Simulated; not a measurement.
With plane-wave PAW PBE, BaTiO₃ in the tetragonal phase (P4mm; Ba on 1b, Ti on 1a, O on 2c, O on 1a) relaxes to a = 3.985 Å, c = 4.206 Å. Its formation energy from the elements is -3.08 eV/atom, with no fitted shifts.

The Kohn–Sham gap is 1.85 eV (indirect). The valence maximum lies at A and the conduction minimum at Γ. Gap from PBE with spin–orbit coupling: 1.85 eV. Electrons at the band edge weigh 0.45, 0.45, 9.3 mₑ (principal values). The hole mass is 0.87, 0.87, 27 mₑ (principal values).

An equation-of-state fit gives a bulk modulus of 78.6 GPa.

Measured, for comparison: gap (eV) 3.26 [optical gap; temperature not stated; as given in Jiangang He, Cesare Franchini, Journal of Physics Condensed Matter (2017), arXiv:1706.08159] against 1.85 (1.85 with spin–orbit coupling). The calculation is for a static lattice.

Symmetry was held in the PBE relaxation. No spin polarisation was allowed. The references are the lowest solids computed at this level, not always the standard phases (solids in place of the gases). Scalar-relativistic: spin–orbit coupling is off unless named, which matters more the heavier the elements.

Potentials: the earlier of the program's two PAW sets.
